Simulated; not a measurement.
# H₃S+ (triplet): inputs that go wrong at distance S1–H3 = 5.128 Å

3 inputs are run for H₃S+ (triplet) as typed; the log has to tell whether the result can be used and what must change.

Computed with an electronic-structure code, Gaussian basis. Level: the settings change from run to run.

23 further runs of the same task are left out: 1 for a mislabelled method, 16 that didn't finish, 6 set aside as unsound or not needed.

### 1 The geometry

The geometry derives from a PBE0/def2-TZVP stationary point (not a proven minimum). One bond is set to the value named and the two fragments are kept rigid.

4 atoms, charge 1, spin multiplicity 3.

Atoms are counted from 1 here; the program's logs count them from 0.

Bond lengths: S1–H2 1.357 Å, S1–H4 1.520 Å. Angles: H2–S1–H4 89.9°.

### 2 Attempt 1

in.yaml reads:

```yaml
crystal:
  periodic: [false, false, false]
  atoms:
    - {symbol: S, position_ang: [0.000000, -0.039234, -0.103637]}
    - {symbol: H, position_ang: [0.000000, 1.318246, -0.103637]}
    - {symbol: H, position_ang: [0.000000, -0.032788, 5.024359]}
    - {symbol: H, position_ang: [0.000000, -0.037323, -1.623764]}
basis:
  gaussian: {orbitals: cc-pVDZ}
total_charge: 1
correlation: {method: fic_mrcisd_q, electrons: outside_noble_gas, active_space: {window: {electrons: 4, orbitals: 4}}}
magnetization: {spin_polarized: true, initial_magnetization: 2}
```

On the command line:

```console
dft run in.yaml --threads 1 --pin off --events-out ev --progress --plain --max-ram 2393MiB
```

Standard output:

```text
Error: invalid value for `correlation.active_space`: it starts from restricted Hartree–Fock orbitals; set hamiltonian.xc: hf without magnetization.spin_polarized
```

Wall time 0.07 s (1 thread of AMD EPYC, shared host).

**Diagnosis.** The run was refused. An active space is asked on unrestricted orbitals. To mend it, drop spin_polarized: true.

### 3 Attempt 2

in.yaml reads:

```yaml
crystal:
  periodic: [false, false, false]
  atoms:
    - {symbol: S, position_ang: [0.000000, -0.039234, -0.103637]}
    - {symbol: H, position_ang: [0.000000, 1.318246, -0.103637]}
    - {symbol: H, position_ang: [0.000000, -0.032788, 5.024359]}
    - {symbol: H, position_ang: [0.000000, -0.037323, -1.623764]}
basis:
  gaussian: {orbitals: def2-SVP}
total_charge: 1
magnetization: {spin_polarized: true, initial_magnetization: 2}
hamiltonian: {xc: hf}
frozen_core: true
output: {forces: true, orbitals: {seedname: orbitals}}
```

Same command.

Standard output:

```text
Error: YAML parse error: error: line 13 column 1: unknown field `frozen_core`, expected one of crystal, accuracy, basis, kpoints, hamiltonian, magnetization, projection, total_charge, correlation, batch, efield, external_charges, scf, relax, neb, saddle, md, ramp, phonons, dielectric, real_time, elastic, magnetic_configurations, gw, evaluate, workflow, output, checkpoint, execution
  --> <input>:13:1
   |
11 | magnetization: {spin_polarized: true, initial_magnetization: 2}
12 | hamiltonian: {xc: hf}
13 | frozen_core: true
   | ^ unknown field `frozen_core`, expected one of crystal, accuracy, basis, kpoints, hamiltonian, magnetization, projection, total_charge, correlation, batch, efield, external_charges, scf, relax, neb, saddle, md, ramp, phonons, dielectric, real_time, elastic, magnetic_configurations, gw, evaluate, workflow, output, checkpoint, execution
14 | output: {forces: true, orbitals: {seedname: orbitals}}
   |
```

It took 0.06 s on 1 thread of AMD EPYC, shared host.

What is wrong: The run was refused. The input holds a key that the program doesn't read here. Fix: remove it or spell it as the reference does.

### 4 Attempt 3

in.yaml reads:

```yaml
crystal:
  periodic: [false, false, false]
  atoms:
    - {symbol: S, position_ang: [0.000000, -0.039234, -0.103637]}
    - {symbol: H, position_ang: [0.000000, 1.318246, -0.103637]}
    - {symbol: H, position_ang: [0.000000, -0.032788, 5.024359]}
    - {symbol: H, position_ang: [0.000000, -0.037323, -1.623764]}
basis:
  gaussian: {orbitals: cc-pVDZ}
total_charge: 1
magnetization: {spin_polarized: false, initial_magnetization: 2}
correlation: {method: sc_nevpt2, electrons: outside_noble_gas, active_space: {window: {electrons: 4, orbitals: 4}, states: [{multiplicity: 3, irrep: T2g, weights: [1]}]}}
scf: {lower_state_search: off}
```

Launched as before.

Standard output:

```text
Functional definition: HF
  name "HF"
  cite "Fock, Z. Phys. 61, 126 (1930) doi:10.1007/BF01340294"
  parent pbe
  exchange = exact_x
  correlation = 0
these checks for a lower state are left out or cut short: stability, starts, cluster_reference, orbital_swaps, neighbouring_geometries, increment
the irreps are read with x along [0.000, 1.000, 0.000], y along [0.000, 0.000, 1.000] and z along [1.000, 0.000, 0.000] of the geometry given
577 factors; integrals over basis functions are off by at most 2.4e-7 eV
mean field evaluation 1: about -10852.3186 eV, gradient 1.0e1 eV
mean field evaluation 2: about -10852.3364 eV, gradient 1.0e1 eV
mean field evaluation 4: about -10852.9575 eV, gradient 9.4e-1 eV
mean field evaluation 8: about -10852.9674 eV, gradient 1.7e-1 eV
mean field -10852.96790101 eV, -398.8392139561 hartree, gradient 4.6e-6 eV, S^2 2.000000; 0 other end points of the search recorded, 0 dependent functions left out
reference -10852.96790101 eV, -398.8392139561 hartree; 10, 8 occupied and 23, 25 virtual orbitals, 577 factors
Error: the irrep T2g is not accepted for these orbitals, which take A', A'', or 1 to 2
```

Run time: 0.64 s. Hardware: 1 thread of AMD EPYC, shared host.

**Diagnosis.** The run stopped with an error. The symmetry label isn't in the molecule's group. Fix: name an irrep that the log lists.

### 5 Summary

```csv
attempt,level,ended,cause,time
1,"MRCISD+Q(4,4)/cc-pVDZ",refused,an active space is asked on unrestricted orbitals,0.07 s
2,HF/def2-SVP,refused,the input holds a key that the program doesn't read here,0.06 s
3,"NEVPT2(4,4)/cc-pVDZ",stopped by an error,the symmetry label isn't in the molecule's group,0.64 s
```

2 refused, 1 stopped by an error.
